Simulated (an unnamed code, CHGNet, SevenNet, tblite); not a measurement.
Spinel ZnGa₂O₄, equilibrium lattice constant a

Reference value: 8.336 Å (measured, temperature not stated, not corrected to a static lattice; as tabulated in Errandonea et al. (2009), arXiv:1005.0264).

| level (code) | value (Å) | difference (%) |
|---|---|---|
| GFN2-xTB (tblite) | 8.192 | -1.73 |
| CHGNet 0.3.0 (CHGNet) | 8.454 | +1.42 |
| SevenNet-0 (SevenNet) | 8.459 | +1.48 |
| LDA (unnamed code) | 8.247 | -1.07 |
| PBE (unnamed code) | 8.448 | +1.34 |
| PBEsol (unnamed code) | 8.339 | +0.04 |
| PBE-D3(BJ) (unnamed code) | 8.396 | +0.72 |
| PBE-D4 (unnamed code) | 8.378 | +0.50 |
| rVV10 (unnamed code) | 8.477 | +1.69 |
| r²SCAN (unnamed code) | 8.328 | -0.10 |
| HSE06 (unnamed code) | 8.336 | 0.00 |
| PBE0 (unnamed code) | 8.334 | -0.02 |

The reference's temperature isn't stated, so close values are not ranked against it. Off by more than 1.25 % (a bound picked here): GFN2-xTB (-1.73 %), CHGNet 0.3.0 (+1.42 %), SevenNet-0 (+1.48 %), PBE (+1.34 %), rVV10 (+1.69 %).

The reference has no zero-point or thermal correction, while the calculations are for a static lattice, so the differences are not the levels' errors alone. A static lattice is as a rule a little smaller than the measured one.  GFN2-xTB: the method was fitted mainly to molecules. GFN2-xTB: the run uses a supercell at the zone centre in place of a k mesh. Cutoffs and k meshes differ between the levels. The unnamed code's density-functional and Hartree–Fock values are scalar-relativistic unless marked +SOC, with PAW data made under PBE.

Machine-learned potentials (CHGNet 0.3.0, SevenNet-0) are trained on DFT data, which may include these solids.

Differences are worked out from the printed values.

The unnamed code is an electronic-structure program.
